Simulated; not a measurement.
**NH3S (triplet): correlated methods under varied settings at distance N1–H4 along a hydrogen transfer = 1.369 Å**

What do other methods and options give for NH3S (triplet) at this geometry, and how long do they take?

Computed with an electronic-structure code, Gaussian basis. Level: the settings change from run to run.

9 further runs of the same task are left out: 1 for a mislabelled method, 8 that didn't finish.

### Step 1. The geometry

The geometry derives from fragments relaxed apart (PBE0/def2-TZVP) and kept rigid, so it is no stationary point. A hydrogen atom is moved between rigid fragments.

5 atoms, charge 0, spin multiplicity 3.

Atoms are counted from 1 here; the program's logs count them from 0.

Bond lengths: N1–H2 1.012 Å, N1–H3 1.012 Å, H4–S5 1.648 Å. Angles: H2–N1–H3 107.1°.

### Step 2. CASSCF(2,7)/cc-pVDZ

in.yaml reads:

```yaml
crystal:
  periodic: [false, false, false]
  atoms:
    - {symbol: N, position_ang: [-1.986346, -0.011611, -0.018071]}
    - {symbol: H, position_ang: [-2.283626, 0.956222, -0.018071]}
    - {symbol: H, position_ang: [-2.283625, -0.413910, 0.862188]}
    - {symbol: H, position_ang: [-0.617346, -0.011611, -0.018072]}
    - {symbol: S, position_ang: [1.030654, -0.011610, -0.018072]}
basis:
  gaussian: {orbitals: cc-pVDZ, point_charges: [{charge: -0.50, position_ang: [5.389, -0.396, 0.429]}]}
magnetization: {spin_polarized: false, initial_magnetization: 2}
correlation: {active_space: {window: {electrons: 2, orbitals: 7}, states: [{multiplicity: 3, weights: [0.5, 0.5, 1, 1]}]}}
output: {forces: true}
```

Run with:

```
dft run in.yaml --threads 1 --pin off --events-out ev --progress --plain --max-ram 2393MiB
```

The log of the run:

```text
Functional definition: HF
  name "HF"
  cite "Fock, Z. Phys. 61, 126 (1930) doi:10.1007/BF01340294"
  parent pbe
  exchange = exact_x
  correlation = 0
890 factors; integrals over basis functions are off by at most 2.3e-7 eV
mean field evaluation 1: about -12339.4524 eV, gradient 3.6e1 eV
mean field evaluation 2: about -12339.4816 eV, gradient 3.6e1 eV
mean field evaluation 4: about -12341.0172 eV, gradient 2.4e1 eV
mean field evaluation 8: about -12342.9707 eV, gradient 3.5e-1 eV
mean field evaluation 16: about -12342.9718 eV, gradient 1.6e-1 eV
mean field evaluation 32: about -12343.3155 eV, gradient 1.2e-2 eV
mean field evaluation 64: about -12342.5808 eV, gradient 8.5e0 eV
mean field evaluation 96: about -12343.3019 eV, gradient 2.2e-1 eV
mean field evaluation 128: about -12343.3060 eV, gradient 1.8e0 eV
mean field evaluation 160: about -12343.2921 eV, gradient 4.3e-1 eV
mean field evaluation 192: about -12342.9752 eV, gradient 7.9e-2 eV
mean field evaluation 224: about -12343.3086 eV, gradient 2.2e-1 eV
mean field evaluation 256: about -12343.2149 eV, gradient 1.9e0 eV
mean field evaluation 288: about -12343.3082 eV, gradient 4.4e-1 eV
mean field -12343.31553683 eV, -453.6084793787 hartree, gradient 5.0e-6 eV, S^2 2.000000; 15 other end points of the search recorded, 0 dependent functions left out
reference -12343.31553683 eV, -453.6084793787 hartree; 14, 12 occupied and 33, 35 virtual orbitals, 890 factors
state -12343.07172584 eV, -453.5995194900 hartree
state -12334.75984249 eV, -453.2940634112 hartree
state -12333.55440860 eV, -453.2497645324 hartree
state -12332.98138334 eV, -453.2287062427 hartree
the calculation of the forces begins
Total energy: -12335.15052537 eV, -453.3084207419 hartree
Atom 0 at    -1.986346    -0.011611    -0.018071 Å, force     0.805893    -1.664755    -2.644016 eV/Å
Atom 1 at    -2.283626     0.956222    -0.018071 Å, force    -0.612075     2.403407     0.296587 eV/Å
Atom 2 at    -2.283625    -0.413910     0.862188 Å, force    -0.605655    -0.736478     2.320054 eV/Å
Atom 3 at    -0.617346    -0.011611    -0.018072 Å, force     1.264034    -0.082091    -0.097509 eV/Å
Atom 4 at     1.030654    -0.011610    -0.018072 Å, force    -0.800922     0.071246     0.129813 eV/Å
Dipole moment:     0.594478    -0.024226    -0.029062 e Å
```

Run time: 6.5 s. Hardware: 1 thread of Arm Neoverse V2, shared host.

From the report: 49 determinants; active occupations (of the averaged states) 0.67, 0.50, 0.46, 0.33, 0.04, 0.00, 0.00.

### Step 3. CASSCF(6,4)/STO-3G

Edit in.yaml of step 2 so:

```diff
@@ -9,5 +9,4 @@
 basis:
-  gaussian: {orbitals: cc-pVDZ, point_charges: [{charge: -0.50, position_ang: [5.389, -0.396, 0.429]}]}
+  gaussian: {orbitals: STO-3G}
 magnetization: {spin_polarized: false, initial_magnetization: 2}
-correlation: {active_space: {window: {electrons: 2, orbitals: 7}, states: [{multiplicity: 3, weights: [0.5, 0.5, 1, 1]}]}}
-output: {forces: true}
+correlation: {active_space: {window: {electrons: 6, orbitals: 4}}}
```

Launched as before.

The log of the run:

```text
Functional definition: HF
  name "HF"
  cite "Fock, Z. Phys. 61, 126 (1930) doi:10.1007/BF01340294"
  parent pbe
  exchange = exact_x
  correlation = 0
193 factors; integrals over basis functions are off by at most 2.3e-5 eV
mean field evaluation 1: about -12203.8821 eV, gradient 8.4e0 eV
mean field evaluation 2: about -12203.9284 eV, gradient 8.6e0 eV
mean field evaluation 4: about -12204.3187 eV, gradient 1.2e0 eV
mean field evaluation 8: about -12204.4293 eV, gradient 2.3e-1 eV
mean field evaluation 16: about -12199.1139 eV, gradient 2.5e1 eV
mean field evaluation 32: about -12204.2458 eV, gradient 7.4e-1 eV
mean field evaluation 64: about -12204.4223 eV, gradient 5.8e-3 eV
mean field evaluation 96: about -12204.4175 eV, gradient 3.2e-2 eV
mean field evaluation 128: about -12204.4215 eV, gradient 7.9e-2 eV
mean field -12204.42848781 eV, -448.5044744682 hartree, gradient 2.4e-6 eV, S^2 2.000000; 13 other end points of the search recorded, 0 dependent functions left out
reference -12204.42848781 eV, -448.5044744682 hartree; 14, 12 occupied and 3, 5 virtual orbitals, 193 factors
state -12204.43079375 eV, -448.5045592100 hartree
Total energy: -12204.43079375 eV, -448.5045592100 hartree
```

It took 0.39 s on 1 thread of Arm Neoverse V2, shared host.

From the report: 16 determinants; active occupations 2.00, 2.00, 1.00, 1.00.

### Step 4. CISD/def2-mTZVP

Edit in.yaml of step 3 so:

```diff
@@ -9,4 +9,4 @@
 basis:
-  gaussian: {orbitals: STO-3G}
+  gaussian: {orbitals: def2-mTZVP}
 magnetization: {spin_polarized: false, initial_magnetization: 2}
-correlation: {active_space: {window: {electrons: 6, orbitals: 4}}}
+correlation: {active_space: {ras: {orbitals: [6, 2, 36], electrons: 14, max_holes: 2, max_particles: 2}, fixed_orbitals: true}}
```

The command is unchanged.

The log of the run:

```text
Functional definition: HF
  name "HF"
  cite "Fock, Z. Phys. 61, 126 (1930) doi:10.1007/BF01340294"
  parent pbe
  exchange = exact_x
  correlation = 0
456 factors; integrals over basis functions are off by at most 9.9e-4 eV
mean field evaluation 1: about -12339.2092 eV, gradient 4.0e1 eV
mean field evaluation 2: about -12339.2102 eV, gradient 4.0e1 eV
mean field evaluation 4: about -12340.9984 eV, gradient 2.6e1 eV
mean field evaluation 8: about -12343.2699 eV, gradient 3.9e-1 eV
mean field evaluation 16: about -12343.2701 eV, gradient 1.1e-1 eV
mean field evaluation 32: about -12343.6813 eV, gradient 1.3e-5 eV
mean field evaluation 64: about -12341.2990 eV, gradient 1.4e1 eV
mean field evaluation 96: about -12343.7011 eV, gradient 1.7e-4 eV
mean field evaluation 128: about -12343.6988 eV, gradient 6.8e-1 eV
mean field evaluation 160: about -12343.6806 eV, gradient 1.3e-1 eV
mean field evaluation 192: about -12342.2622 eV, gradient 1.1e1 eV
mean field evaluation 224: about -12343.1392 eV, gradient 4.8e0 eV
mean field evaluation 256: about -12343.5731 eV, gradient 5.7e-1 eV
mean field evaluation 288: about -12343.6840 eV, gradient 2.5e0 eV
mean field -12343.70108606 eV, -453.6226480515 hartree, gradient 1.3e-6 eV, S^2 2.000000; 16 other end points of the search recorded, 0 dependent functions left out
reference -12343.70108606 eV, -453.6226480515 hartree; 14, 12 occupied and 36, 38 virtual orbitals, 456 factors
state -12351.66908443 eV, -453.9154665909 hartree
Total energy: -12351.66908443 eV, -453.9154665909 hartree
```

It took 6 s on 1 thread of Arm Neoverse V2, shared host.

From the report: 204,682 determinants.

### Step 5. MP2 on ROHF/6-31G*

Edit in.yaml of step 4 so:

```diff
@@ -9,4 +9,5 @@
 basis:
-  gaussian: {orbitals: def2-mTZVP}
+  gaussian: {orbitals: "6-31G*"}
 magnetization: {spin_polarized: false, initial_magnetization: 2}
-correlation: {active_space: {ras: {orbitals: [6, 2, 36], electrons: 14, max_holes: 2, max_particles: 2}, fixed_orbitals: true}}
+correlation: {method: mp2, electrons: valence}
+accuracy: high
```

Same command.

The log of the run:

```text
Functional definition: HF
  name "HF"
  cite "Fock, Z. Phys. 61, 126 (1930) doi:10.1007/BF01340294"
  parent pbe
  exchange = exact_x
  correlation = 0
730 factors; integrals over basis functions are off by at most 3.8e-9 eV
mean field evaluation 1: about -12339.8888 eV, gradient 2.8e1 eV
mean field evaluation 2: about -12339.8904 eV, gradient 2.8e1 eV
mean field evaluation 4: about -12341.9017 eV, gradient 4.1e0 eV
mean field evaluation 8: about -12342.3292 eV, gradient 5.8e-1 eV
mean field evaluation 16: about -12342.4654 eV, gradient 4.9e-2 eV
mean field evaluation 32: about -12342.4791 eV, gradient 1.4e-1 eV
mean field evaluation 64: about -12342.4651 eV, gradient 2.0e-7 eV
mean field evaluation 96: about -12338.6048 eV, gradient 1.9e1 eV
mean field evaluation 128: about -12342.4808 eV, gradient 1.1e-2 eV
mean field evaluation 160: about -12342.4651 eV, gradient 1.9e-3 eV
mean field evaluation 192: about -12341.5679 eV, gradient 5.6e0 eV
mean field evaluation 224: about -12342.3141 eV, gradient 1.1e0 eV
mean field evaluation 256: about -12342.3204 eV, gradient 4.2e-1 eV
mean field -12342.48165903 eV, -453.5778349346 hartree, gradient 7.4e-9 eV, S^2 2.000000; 13 other end points of the search recorded, 0 dependent functions left out
mean field evaluation 288: about -12342.9338 eV, gradient 1.3e-1 eV
mean field evaluation 320: about -12342.9549 eV, gradient 3.9e-2 eV
mean field evaluation 352: about -12342.9348 eV, gradient 5.9e-2 eV
6 core orbitals not correlated: weight in the atoms' cores, before any rotation towards them, 1.000 or more for the frozen orbitals, at most 0.000 for the correlated occupied ones
reference -12342.48165903 eV, -453.5778349346 hartree; 8, 6 occupied and 26, 28 virtual orbitals, 730 factors
second order -7.00074663 eV of doubles, -0.19678824 eV of singles
Total energy: -12349.67919389 eV, -453.8423394624 hartree
```

Wall time 2.8 s (1 thread of Arm Neoverse V2, shared host).

### Step 6. BCCD on ROHF/cc-pVDZ

Edit in.yaml of step 5 so:

```diff
@@ -9,5 +9,5 @@
 basis:
-  gaussian: {orbitals: "6-31G*"}
+  gaussian: {orbitals: cc-pVDZ, fitting: {mean_field: def2-universal-jkfit}}
 magnetization: {spin_polarized: false, initial_magnetization: 2}
-correlation: {method: mp2, electrons: valence}
-accuracy: high
+hamiltonian: {pseudopotentials: {relativity: scalar}}
+correlation: {method: bccd, electrons: outside_noble_gas}
```

Same command.

The log of the run:

```text
Functional definition: HF
  name "HF"
  cite "Fock, Z. Phys. 61, 126 (1930) doi:10.1007/BF01340294"
  parent pbe
  exchange = exact_x
  correlation = 0
259 factors; integrals over basis functions are off by at most 2.0e-1 eV
mean field evaluation 1: about -12366.5395 eV, gradient 3.5e1 eV
mean field evaluation 2: about -12346.0979 eV, gradient 6.8e1 eV
mean field evaluation 4: about -12368.9749 eV, gradient 1.5e1 eV
mean field evaluation 8: about -12369.7922 eV, gradient 2.9e-1 eV
mean field evaluation 16: about -12370.1650 eV, gradient 5.4e-1 eV
mean field evaluation 32: about -12370.3354 eV, gradient 1.7e-6 eV
mean field evaluation 64: about -12370.2397 eV, gradient 1.4e0 eV
mean field evaluation 96: about -12369.9806 eV, gradient 3.5e0 eV
mean field evaluation 128: about -12370.1667 eV, gradient 2.5e0 eV
mean field evaluation 160: about -12369.9598 eV, gradient 3.5e0 eV
mean field evaluation 192: about -12369.7704 eV, gradient 2.8e-1 eV
mean field evaluation 224: about -12368.4797 eV, gradient 3.0e0 eV
mean field evaluation 256: about -12370.2249 eV, gradient 4.5e-1 eV
mean field evaluation 288: about -12370.1811 eV, gradient 4.2e-1 eV
mean field evaluation 320: about -12367.7042 eV, gradient 1.1e1 eV
mean field evaluation 352: about -12368.5727 eV, gradient 1.3e1 eV
mean field evaluation 384: about -12369.7707 eV, gradient 8.2e-7 eV
mean field evaluation 416: about -12370.3354 eV, gradient 5.4e-3 eV
mean field evaluation 448: about -12368.4915 eV, gradient 2.7e-1 eV
mean field evaluation 480: about -12361.8186 eV, gradient 3.7e-2 eV
mean field evaluation 512: about -12363.9880 eV, gradient 1.8e0 eV
mean field -12370.33539616 eV, -454.6014408944 hartree, gradient 1.6e-6 eV, S^2 2.000000; 17 other end points of the search recorded, 0 dependent functions left out
mean field evaluation 544: about -12370.7997 eV, gradient 2.7e-4 eV
mean field evaluation 576: about -12370.4660 eV, gradient 2.1e0 eV
determinant -12370.33539616 eV, -454.6014408944 hartree, with singles and doubles -12379.34632803 eV, -454.9325865328 hartree
determinant -12370.31930078 eV, -454.6008494000 hartree, with singles and doubles -12379.32523907 eV, -454.9318115278 hartree
determinant -12369.77065393 eV, -454.5806870002 hartree, with singles and doubles -12378.63507989 eV, -454.9064486456 hartree
determinant -12368.49308976 eV, -454.5337373830 hartree, with singles and doubles -12377.43098992 eV, -454.8621991555 hartree
determinant -12370.33539616 eV, -454.6014408944 hartree, with singles and doubles -12379.37339276 eV, -454.9335811433 hartree
determinant -12370.31930078 eV, -454.6008494000 hartree, with singles and doubles -12379.35213179 eV, -454.9327998169 hartree
6 core orbitals not correlated: weight in the atoms' cores, before any rotation towards them, 1.000 or more for the frozen orbitals, at most 0.000 for the correlated occupied ones
reference -12370.33539616 eV, -454.6014408944 hartree; 8, 6 occupied and 33, 35 virtual orbitals, 259 factors
second order -7.69238770 eV of doubles, -0.19933879 eV of singles
cycle   1  -9.05361283 eV  change   -1.6e-2 eV  update   3.8e-2
cycle   2  -9.06613016 eV  change   -1.3e-2 eV  update   1.3e-2
cycle   3  -9.05556380 eV  change    1.1e-2 eV  update   7.9e-3
cycle   4  -9.05046794 eV  change    5.1e-3 eV  update   5.2e-3
cycle   5  -9.05250760 eV  change   -2.0e-3 eV  update   3.4e-3
cycle   6  -9.05255841 eV  change   -5.1e-5 eV  update   2.3e-3
cycle   7  -9.05291005 eV  change   -3.5e-4 eV  update   1.4e-3
cycle   8  -9.05260427 eV  change    3.1e-4 eV  update   7.0e-4
cycle   9  -9.05248649 eV  change    1.2e-4 eV  update   3.6e-4
cycle  10  -9.05254917 eV  change   -6.3e-5 eV  update   1.8e-4
cycle  11  -9.05251148 eV  change    3.8e-5 eV  update   7.7e-5
cycle  12  -9.05249532 eV  change    1.6e-5 eV  update   2.9e-5
cycle  13  -9.05250475 eV  change   -9.4e-6 eV  update   1.1e-5
Total energy: -12379.38790091 eV, -454.9341143080 hartree
Relativity: scalar
```

Wall time 6 s (1 thread of Arm Neoverse V2, shared host).

From the report: correlation -9.0525 eV; largest double amplitude 0.07.

(Continued in part 2 of 2.)
